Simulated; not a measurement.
**AlPH (doublet): correlated methods under varied settings at distance Al1–H3 = 4.306 Å**

What do other methods and options give for AlPH (doublet) at this geometry, and how long do they take?

Computed with an electronic-structure code, Gaussian basis. Level: the settings change from run to run.

18 further runs of the same task are left out: 1 for a known fault of the program, 15 that didn't finish, 2 set aside as unsound or not needed.

### 1 What is computed

The geometry derives from a PBE0/def2-TZVP stationary point (not a proven minimum). One bond is set to the value named and the two fragments are kept rigid.

3 atoms, charge 0, spin multiplicity 2.

Atoms are counted from 1 here; the program's logs count them from 0.

Bond lengths: Al1–P2 2.144 Å.

### 2 CCSD(T)/6-31G

Contents of in.yaml:

```yaml
crystal:
  periodic: [false, false, false]
  atoms:
    - {symbol: Al, position_ang: [0.000000, 0.000000, 0.720600]}
    - {symbol: P, position_ang: [0.000000, 0.000000, 2.864800]}
    - {symbol: H, position_ang: [0.000000, 0.000000, -3.585400]}
basis:
  gaussian: {orbitals: 6-31G}
magnetization: {spin_polarized: true, initial_magnetization: 1}
hamiltonian: {xc: {name: B3LYP}}
correlation: {method: ccsd_t, electrons: outside_noble_gas}
output: {forces: true}
```

Started as:

```
> dft run in.yaml --threads 1 --pin off --events-out ev --progress --plain --max-ram 2393MiB
```

Standard output:

```text
Functional definition: B3LYP
  name "B3LYP"
  cite "Stephens, Devlin, Chabalowski & Frisch, J. Phys. Chem. 98, 11623 (1994) doi:10.1021/j100096a001"
  cite "Becke, Phys. Rev. A 38, 3098 (1988) doi:10.1103/PhysRevA.38.3098"
  cite "Lee, Yang & Parr, Phys. Rev. B 37, 785 (1988) doi:10.1103/PhysRevB.37.785"
  cite "Vosko, Wilk & Nusair, Can. J. Phys. 58, 1200 (1980) doi:10.1139/p80-159"
  parameter a0 = 0.2
  parameter ax = 0.72
  parameter ac = 0.81
  exchange = (1 - a0 - ax)*slater_x + ax*b88_x + a0*exact_x
  correlation = (1 - ac)*vwn_rpa_c + ac*lyp_c
311 factors; integrals over basis functions are off by at most 1.1e-4 eV
mean field evaluation 1: about -15889.1339 eV, gradient 2.5e1 eV
mean field evaluation 2: about -15889.1348 eV, gradient 2.5e1 eV
mean field evaluation 4: about -15895.5108 eV, gradient 3.0e0 eV
mean field evaluation 8: about -15895.6295 eV, gradient 2.9e-2 eV
mean field evaluation 16: about -15895.6296 eV, gradient 2.0e-4 eV
mean field evaluation 32: about -15890.3404 eV, gradient 2.5e1 eV
mean field evaluation 64: about -15895.8244 eV, gradient 5.7e-1 eV
mean field evaluation 96: about -15895.8850 eV, gradient 5.3e-1 eV
mean field evaluation 128: about -15896.2589 eV, gradient 8.4e-1 eV
mean field evaluation 160: about -15888.9805 eV, gradient 7.5e0 eV
mean field -15896.36533941 eV, -584.1806512801 hartree, gradient 3.5e-6 eV, S^2 1.747270; 15 other end points of the search recorded, 0 dependent functions left out
10 core orbitals not correlated: weight in the atoms' cores, before any rotation towards them, 1.000 or more for the frozen orbitals, at most 0.000 for the correlated occupied ones
reference -15864.83249779 eV, -583.0218407243 hartree; 5, 4 occupied and 13, 14 virtual orbitals, 311 factors
second order -2.01953699 eV of doubles, -0.14730688 eV of singles
cycle   1  -2.25072071 eV  change   -9.1e-2 eV  update   9.8e-2
cycle   2  -2.39592224 eV  change   -1.5e-1 eV  update   3.3e-2
cycle   3  -2.45586725 eV  change   -6.0e-2 eV  update   1.9e-2
cycle   4  -2.45916258 eV  change   -3.3e-3 eV  update   7.0e-3
cycle   5  -2.46060536 eV  change   -1.4e-3 eV  update   3.3e-3
cycle   6  -2.46125823 eV  change   -6.5e-4 eV  update   1.8e-3
cycle   7  -2.46133607 eV  change   -7.8e-5 eV  update   8.9e-4
cycle   8  -2.46158802 eV  change   -2.5e-4 eV  update   3.9e-4
cycle   9  -2.46163072 eV  change   -4.3e-5 eV  update   2.5e-4
cycle  10  -2.46161806 eV  change    1.3e-5 eV  update   2.0e-4
cycle  11  -2.46164194 eV  change   -2.4e-5 eV  update   1.8e-4
cycle  12  -2.46165126 eV  change   -9.3e-6 eV  update   1.4e-4
cycle  13  -2.46166695 eV  change   -1.6e-5 eV  update   1.2e-4
cycle  14  -2.46163601 eV  change    3.1e-5 eV  update   8.9e-5
cycle  15  -2.46164637 eV  change   -1.0e-5 eV  update   6.0e-5
cycle  16  -2.46165032 eV  change   -4.0e-6 eV  update   4.1e-5
cycle  17  -2.46166229 eV  change   -1.2e-5 eV  update   3.3e-5
cycle  18  -2.46166155 eV  change    7.4e-7 eV  update   2.9e-5
cycle  19  -2.46165459 eV  change    7.0e-6 eV  update   2.6e-5
cycle  20  -2.46164837 eV  change    6.2e-6 eV  update   2.2e-5
cycle  21  -2.46164463 eV  change    3.7e-6 eV  update   1.5e-5
cycle  22  -2.46165034 eV  change   -5.7e-6 eV  update   9.4e-6
cycle  23  -2.46165262 eV  change   -2.3e-6 eV  update   6.0e-6
cycle  24  -2.46165414 eV  change   -1.5e-6 eV  update   3.8e-6
cycle  25  -2.46165504 eV  change   -9.0e-7 eV  update   2.7e-6
cycle  26  -2.46165483 eV  change    2.1e-7 eV  update   2.1e-6
cycle  27  -2.46165493 eV  change   -1.0e-7 eV  update   1.8e-6
cycle  28  -2.46165441 eV  change    5.2e-7 eV  update   1.5e-6
cycle  29  -2.46165462 eV  change   -2.1e-7 eV  update   1.1e-6
cycle  30  -2.46165438 eV  change    2.4e-7 eV  update   7.2e-7
cycle  31  -2.46165416 eV  change    2.2e-7 eV  update   4.7e-7
cycle  32  -2.46165427 eV  change   -1.1e-7 eV  update   3.4e-7
cycle  33  -2.46165437 eV  change   -9.6e-8 eV  update   2.9e-7
cycle  34  -2.46165445 eV  change   -8.3e-8 eV  update   2.5e-7
cycle  35  -2.46165443 eV  change    2.5e-8 eV  update   2.0e-7
perturbative correction -0.11783885 eV, -0.0043304980 hartree
the calculation of the forces begins
Total energy: -15867.41199107 eV, -583.1166353538 hartree
Atom 0 at     0.000000     0.000000     0.720600 Å, force    -0.000000     0.000000    -2.732151 eV/Å
Atom 1 at     0.000000     0.000000     2.864800 Å, force     0.000000     0.000000     2.718153 eV/Å
Atom 2 at     0.000000     0.000000    -3.585400 Å, force    -0.000000     0.000000     0.013998 eV/Å
Dipole moment:     0.000000    -0.000000    -0.462924 e Å
```

It took 7.5 s on 1 thread of Arm Neoverse V2, shared host.

From the report: ⟨S²⟩ of the determinant 1.747 (pure doublet: 0.75); correlation -2.5795 eV; T1 0.017; largest double amplitude 0.09. The determinant is far from a pure spin state, so its energy mixes those of several spin states (harmless only where they are near-degenerate, as at dissociation). The orbitals are Kohn-Sham ones, so correlation energy and T1 don't compare with those on Hartree-Fock orbitals.

### 3 CISD/6-31G

Contents of in.yaml:

```yaml
crystal:
  periodic: [false, false, false]
  atoms:
    - {symbol: Al, position_ang: [0.000000, 0.000000, 0.720600]}
    - {symbol: P, position_ang: [0.000000, 0.000000, 2.864800]}
    - {symbol: H, position_ang: [0.000000, 0.000000, -3.585400]}
basis:
  gaussian: {orbitals: 6-31G}
magnetization: {spin_polarized: false, initial_magnetization: 1}
correlation: {active_space: {ras: {orbitals: [4, 1, 13], electrons: 9, max_holes: 2, max_particles: 2}, fixed_orbitals: true}}
accuracy: high
```

Same command.

Standard output:

```text
Functional definition: HF
  name "HF"
  cite "Fock, Z. Phys. 61, 126 (1930) doi:10.1007/BF01340294"
  parent pbe
  exchange = exact_x
  correlation = 0
562 factors; integrals over basis functions are off by at most 4.5e-9 eV
mean field evaluation 1: about -15860.2845 eV, gradient 2.1e1 eV
mean field evaluation 2: about -15860.2885 eV, gradient 2.1e1 eV
mean field evaluation 4: about -15862.9830 eV, gradient 6.6e0 eV
mean field evaluation 8: about -15863.4361 eV, gradient 2.5e-1 eV
mean field evaluation 16: about -15863.4379 eV, gradient 1.0e-8 eV
mean field evaluation 32: about -15860.2845 eV, gradient 2.1e1 eV
mean field evaluation 64: about -15863.4147 eV, gradient 3.0e-5 eV
mean field evaluation 96: about -15863.4508 eV, gradient 9.2e-1 eV
mean field evaluation 128: about -15863.3935 eV, gradient 1.4e0 eV
mean field evaluation 160: about -15863.5416 eV, gradient 6.2e-8 eV
mean field -15863.54156418 eV, -582.9743997889 hartree, gradient 6.2e-8 eV, S^2 0.750000; 14 other end points of the search recorded, 0 dependent functions left out
reference -15863.54156418 eV, -582.9743997889 hartree; 15, 14 occupied and 13, 14 virtual orbitals, 562 factors
state -15866.41490377 eV, -583.0799930714 hartree
Total energy: -15866.41490377 eV, -583.0799930714 hartree
```

It took 1.1 s on 1 thread of Arm Neoverse V2, shared host.

From the report: 3,916 determinants.

### 4 CASSCF(5,3)/cc-pVDZ

Contents of in.yaml:

```yaml
crystal:
  periodic: [false, false, false]
  atoms:
    - {symbol: Al, position_ang: [0.000000, 0.000000, 0.720600]}
    - {symbol: P, position_ang: [0.000000, 0.000000, 2.864800]}
    - {symbol: H, position_ang: [0.000000, 0.000000, -3.585400]}
basis:
  gaussian: {orbitals: cc-pVDZ}
magnetization: {spin_polarized: false, initial_magnetization: 1}
correlation: {active_space: {window: {electrons: 5, orbitals: 3}}}
scf: {lower_state_search: light}
```

Same command.

Standard output:

```text
Functional definition: HF
  name "HF"
  cite "Fock, Z. Phys. 61, 126 (1930) doi:10.1007/BF01340294"
  parent pbe
  exchange = exact_x
  correlation = 0
417 factors; integrals over basis functions are off by at most 7.3e-4 eV
mean field evaluation 1: about -15862.4244 eV, gradient 1.9e1 eV
mean field evaluation 2: about -15862.4379 eV, gradient 1.9e1 eV
mean field evaluation 4: about -15864.6189 eV, gradient 6.9e0 eV
mean field evaluation 8: about -15865.0676 eV, gradient 9.0e-1 eV
mean field evaluation 16: about -15865.0793 eV, gradient 1.4e-6 eV
mean field evaluation 32: about -15862.4244 eV, gradient 1.9e1 eV
mean field evaluation 64: about -15865.0793 eV, gradient 5.5e-3 eV
mean field evaluation 96: about -15865.0793 eV, gradient 1.3e-2 eV
mean field evaluation 128: about -15858.4288 eV, gradient 4.4e0 eV
mean field evaluation 160: about -15865.3215 eV, gradient 1.7e-1 eV
mean field evaluation 192: about -15864.1685 eV, gradient 1.0e1 eV
mean field -15865.32304751 eV, -583.0398680936 hartree, gradient 2.5e-6 eV, S^2 0.750000; 14 other end points of the search recorded, 0 dependent functions left out
reference -15865.32304751 eV, -583.0398680936 hartree; 15, 14 occupied and 26, 27 virtual orbitals, 417 factors
state -15865.32304751 eV, -583.0398680936 hartree
Total energy: -15865.32304751 eV, -583.0398680936 hartree
```

It took 3 s on 1 thread of Arm Neoverse V2, shared host.

From the report: 3 determinants; active occupations 2.00, 2.00, 1.00. With so small a space the active step adds no correlation: the energy is the mean field's.

### 5 CCSD on UHF/STO-3G

Contents of in.yaml:

```yaml
crystal:
  periodic: [false, false, false]
  atoms:
    - {symbol: Al, position_ang: [0.000000, 0.000000, 0.720600]}
    - {symbol: P, position_ang: [0.000000, 0.000000, 2.864800]}
    - {symbol: H, position_ang: [0.000000, 0.000000, -3.585400]}
basis:
  gaussian: {orbitals: STO-3G}
magnetization: {spin_polarized: true, initial_magnetization: 1}
hamiltonian: {pseudopotentials: {relativity: none}}
correlation: {method: ccsd, electrons: outside_noble_gas}
scf: {lower_state_search: off}
output: {forces: true}
```

Launched as before.

Standard output:

```text
Functional definition: HF
  name "HF"
  cite "Fock, Z. Phys. 61, 126 (1930) doi:10.1007/BF01340294"
  parent pbe
  exchange = exact_x
  correlation = 0
these checks for a lower state are left out or cut short: starts, cluster_reference, orbital_swaps, neighbouring_geometries, increment
196 factors; integrals over basis functions are off by at most 7.9e-6 eV
mean field evaluation 1: about -15670.3939 eV, gradient 1.1e1 eV
mean field evaluation 2: about -15670.3985 eV, gradient 1.1e1 eV
mean field evaluation 4: about -15671.4970 eV, gradient 4.7e0 eV
mean field evaluation 8: about -15672.6699 eV, gradient 6.2e0 eV
mean field evaluation 16: about -15680.5661 eV, gradient 7.1e-5 eV
mean field evaluation 32: about -15681.3966 eV, gradient 2.8e-6 eV
mean field -15681.39657719 eV, -576.2806949792 hartree, gradient 2.8e-6 eV, S^2 1.758293; 1 other end points of the search recorded, 0 dependent functions left out
10 core orbitals not correlated: weight in the atoms' cores, before any rotation towards them, 1.000 or more for the frozen orbitals, at most 0.000 for the correlated occupied ones
reference -15681.39657719 eV, -576.2806949792 hartree; 5, 4 occupied and 4, 5 virtual orbitals, 196 factors
second order -0.74466486 eV of doubles, -0.00000000 eV of singles
cycle   1  -0.99187760 eV  change   -2.5e-1 eV  update   6.1e-2
cycle   2  -1.17967829 eV  change   -1.9e-1 eV  update   2.8e-2
cycle   3  -1.18587522 eV  change   -6.2e-3 eV  update   4.7e-3
cycle   4  -1.18629775 eV  change   -4.2e-4 eV  update   2.2e-3
cycle   5  -1.18730990 eV  change   -1.0e-3 eV  update   8.7e-4
cycle   6  -1.18716817 eV  change    1.4e-4 eV  update   2.9e-4
cycle   7  -1.18731027 eV  change   -1.4e-4 eV  update   1.1e-4
cycle   8  -1.18734342 eV  change   -3.3e-5 eV  update   5.6e-5
cycle   9  -1.18729275 eV  change    5.1e-5 eV  update   2.6e-5
cycle  10  -1.18731338 eV  change   -2.1e-5 eV  update   8.5e-6
cycle  11  -1.18731445 eV  change   -1.1e-6 eV  update   4.0e-6
cycle  12  -1.18731214 eV  change    2.3e-6 eV  update   3.3e-6
cycle  13  -1.18731219 eV  change   -5.1e-8 eV  update   3.1e-6
cycle  14  -1.18731220 eV  change   -1.6e-8 eV  update   3.1e-6
cycle  15  -1.18731310 eV  change   -9.0e-7 eV  update   3.0e-6
cycle  16  -1.18731215 eV  change    9.5e-7 eV  update   2.6e-6
cycle  17  -1.18731137 eV  change    7.8e-7 eV  update   1.7e-6
cycle  18  -1.18731199 eV  change   -6.2e-7 eV  update   7.2e-7
cycle  19  -1.18731230 eV  change   -3.1e-7 eV  update   2.6e-7
cycle  20  -1.18731242 eV  change   -1.3e-7 eV  update   8.4e-8
the calculation of the forces begins
Total energy: -15682.58388961 eV, -576.3243279060 hartree
Atom 0 at     0.000000     0.000000     0.720600 Å, force    -0.000000    -0.000000    -3.150304 eV/Å
Atom 1 at     0.000000     0.000000     2.864800 Å, force     0.000000     0.000000     3.149314 eV/Å
Atom 2 at     0.000000     0.000000    -3.585400 Å, force     0.000000    -0.000000     0.000990 eV/Å
Dipole moment:     0.000000    -0.000000    -0.331813 e Å
Checks for a lower state left out: starts, cluster_reference, orbital_swaps, neighbouring_geometries, increment
```

It took 0.24 s on 1 thread of Arm Neoverse V2, shared host.

From the report: ⟨S²⟩ of the determinant 1.758 (pure doublet: 0.75); correlation -1.1873 eV; T1 0.012; largest double amplitude 0.07. The determinant is far from a pure spin state, so its energy mixes those of several spin states (harmless only where they are near-degenerate, as at dissociation).

### 6 HF/6-31G

Contents of in.yaml:

```yaml
crystal:
  periodic: [false, false, false]
  atoms:
    - {symbol: Al, position_ang: [0.000000, 0.000000, 0.720600]}
    - {symbol: P, position_ang: [0.000000, 0.000000, 2.864800]}
    - {symbol: H, position_ang: [0.000000, 0.000000, -3.585400]}
basis:
  gaussian: {orbitals: 6-31G}
magnetization: {spin_polarized: true, initial_magnetization: 1}
hamiltonian: {xc: hf}
output: {forces: true, orbitals: {seedname: orbitals}}
```

The command is unchanged.

Standard output:

```text
Functional definition: HF
  name "HF"
  cite "Fock, Z. Phys. 61, 126 (1930) doi:10.1007/BF01340294"
  parent pbe
  exchange = exact_x
  correlation = 0
311 factors; integrals over basis functions are off by at most 1.1e-4 eV
mean field evaluation 1: about -15860.4273 eV, gradient 1.5e1 eV
mean field evaluation 2: about -15860.4305 eV, gradient 1.5e1 eV
mean field evaluation 4: about -15863.3919 eV, gradient 1.4e0 eV
mean field evaluation 8: about -15863.4425 eV, gradient 2.2e-1 eV
mean field evaluation 16: about -15864.1295 eV, gradient 2.2e-1 eV
mean field evaluation 32: about -15864.9131 eV, gradient 9.9e-6 eV
mean field evaluation 64: about -15865.1817 eV, gradient 1.0e0 eV
mean field evaluation 96: about -15865.2114 eV, gradient 1.6e-1 eV
mean field evaluation 128: about -15864.6298 eV, gradient 2.2e0 eV
mean field evaluation 160: about -15864.7542 eV, gradient 6.6e-1 eV
mean field evaluation 192: about -15865.0977 eV, gradient 1.7e-1 eV
mean field evaluation 224: about -15862.1325 eV, gradient 1.0e0 eV
mean field evaluation 256: about -15860.4273 eV, gradient 1.5e1 eV
mean field evaluation 288: about -15864.6701 eV, gradient 7.5e-2 eV
mean field evaluation 320: about -15854.6709 eV, gradient 1.1e1 eV
mean field -15865.21735086 eV, -583.0359838135 hartree, gradient 2.8e-6 eV, S^2 1.988654; 13 other end points of the search recorded, 0 dependent functions left out
the calculation of the forces begins
reference -15865.21735086 eV, -583.0359838135 hartree; 15, 14 occupied and 13, 14 virtual orbitals, 311 factors
WARN: the results are in doubt because the forces break the atoms' symmetry
Total energy: -15865.21735086 eV, -583.0359838135 hartree
Atom 0 at     0.000000     0.000000     0.720600 Å, force     0.006907     0.000000    -4.092784 eV/Å
Atom 1 at     0.000000     0.000000     2.864800 Å, force    -0.004611    -0.000000     4.094031 eV/Å
Atom 2 at     0.000000     0.000000    -3.585400 Å, force    -0.002297    -0.000000    -0.001246 eV/Å
Dipole moment:    -0.294505     0.000000    -0.342265 e Å
In doubt: the forces break the atoms' symmetry
```

It took 0.99 s on 1 thread of Arm Neoverse V2, shared host.

From the report: ⟨S²⟩ of the determinant 1.989 (pure doublet: 0.75). The determinant is far from a pure spin state, so its energy mixes those of several spin states (harmless only where they are near-degenerate, as at dissociation). Mind the lines of doubt at the end of the log.

### 7 NEVPT4(SD)(5,4)/6-31G

Contents of in.yaml:

```yaml
crystal:
  periodic: [false, false, false]
  atoms:
    - {symbol: Al, position_ang: [0.000000, 0.000000, 0.720600]}
    - {symbol: P, position_ang: [0.000000, 0.000000, 2.864800]}
    - {symbol: H, position_ang: [0.000000, 0.000000, -3.585400]}
basis:
  gaussian: {orbitals: 6-31G, fitting: {mean_field: def2-universal-jkfit}, point_charges: [{charge: 0.50, position_ang: [4.293, 0.600, 0.403]}]}
magnetization: {spin_polarized: false, initial_magnetization: 1}
correlation: {method: fic_nevpt4_sd, electrons: valence, active_space: {window: {electrons: 5, orbitals: 4}}}
scf: {lower_state_search: full}
```

Same command.

Standard output:

```text
Functional definition: HF
  name "HF"
  cite "Fock, Z. Phys. 61, 126 (1930) doi:10.1007/BF01340294"
  parent pbe
  exchange = exact_x
  correlation = 0
274 factors; integrals over basis functions are off by at most 2.0e-1 eV
mean field evaluation 1: about -15860.0617 eV, gradient 2.1e1 eV
mean field evaluation 2: about -15849.6089 eV, gradient 3.8e1 eV
mean field evaluation 4: about -15863.2670 eV, gradient 3.9e0 eV
mean field evaluation 8: about -15863.4508 eV, gradient 4.5e-1 eV
mean field evaluation 16: about -15863.5040 eV, gradient 3.1e0 eV
mean field evaluation 32: about -15863.4075 eV, gradient 1.5e0 eV
mean field evaluation 64: about -15814.3112 eV, gradient 1.8e2 eV
mean field evaluation 96: about -15863.3346 eV, gradient 3.2e0 eV
mean field evaluation 128: about -15863.4361 eV, gradient 8.7e-3 eV
mean field evaluation 160: about -15862.7978 eV, gradient 5.1e0 eV
mean field evaluation 192: about -15863.4360 eV, gradient 7.8e-2 eV
mean field -15863.63729919 eV, -582.9779179856 hartree, gradient 2.8e-6 eV, S^2 0.750000; 15 other end points of the search recorded, 0 dependent functions left out
reference -15863.63729919 eV, -582.9779179856 hartree; 15, 14 occupied and 13, 14 virtual orbitals, 274 factors
state -15865.04548541 eV, -583.0296678749 hartree
state -15865.04548541 eV, -583.0296678749 hartree; corrected -15866.95777521 eV, -583.0999432288 hartree
WARN: 1 active orbitals are nearly empty or full. The corrections depend on them more than the energy does, and are more stable in an active space without them
Total energy: -15866.95777521 eV, -583.0999432288 hartree
```

Run time: 1.3 s. Hardware: 1 thread of Arm Neoverse V2, shared host.

From the report: 24 determinants; active occupations 2.00, 1.03, 1.00, 0.97. 

(Part 1 of 2 ends here.)
